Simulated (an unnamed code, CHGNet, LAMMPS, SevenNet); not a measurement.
# C axis length of rutile PbO2: levels of theory against measurement

Reference value: 3.388 Å (measured, room temperature, no zero-point or thermal correction; as tabulated in Hiroi (2015), arXiv:1503.02262).

| level (code) | value (Å) |
|---|---|
| ionic model grimes2000 (shell model, LAMMPS) | 3.431 |
| CHGNet 0.3.0 (CHGNet) | 3.428 |
| SevenNet-0 (SevenNet) | 3.451 |
| SevenNet-l3i5 (SevenNet) | … |
| LDA (unnamed code) | 3.391 |
| PBE (unnamed code) | 3.443 |
| PBEsol (unnamed code) | … |
| PBE-D3(BJ) (unnamed code) | 3.443 |
| PBE-D4 (unnamed code) | 3.442 |
| rVV10 (unnamed code) | … |
| r²SCAN (unnamed code) | … |
| HSE06 (unnamed code) | 3.361 |

What belongs in the gaps?


- SevenNet-l3i5 (SevenNet), value (Å): 3.476
- PBEsol (unnamed code), value (Å): 3.412
- rVV10 (unnamed code), value (Å): 3.493
- r²SCAN (unnamed code), value (Å): 3.405

Differences against the reference: ionic model grimes2000 +1.27 %, CHGNet 0.3.0 +1.18 %, SevenNet-0 +1.86 %, SevenNet-l3i5 +2.60 %, LDA +0.09 %, PBE +1.62 %, PBEsol +0.71 %, PBE-D3(BJ) +1.62 %, PBE-D4 +1.59 %, rVV10 +3.10 %, r²SCAN +0.50 %, HSE06 -0.80 %.

Leaving aside ionic model grimes2000, which can be fitted to such values or carry a doubt: The reference is not for a static lattice or low temperature, so close values are not ranked against it. Off by more than 1.75 % (a bound picked here): SevenNet-0 (+1.86 %), SevenNet-l3i5 (+2.60 %), rVV10 (+3.10 %).

The measured value isn't corrected to a static lattice, so vibrations enter the comparison. A static lattice is as a rule a little smaller than the measured one.  Density-functional levels without +SOC have no spin–orbit coupling. Cutoffs and k meshes differ between the levels. The unnamed code's density-functional and Hartree–Fock values are scalar-relativistic unless marked +SOC, with PAW data made under PBE.

Empirical potentials (ionic model grimes2000) are fitted to chosen data, which need not cover the solid at hand: agreement can be built in, and what lay outside the fit can be far off. Machine-learned potentials (CHGNet 0.3.0, SevenNet-0, SevenNet-l3i5) are trained on DFT data, which may include these solids.

Differences are worked out from the printed values.
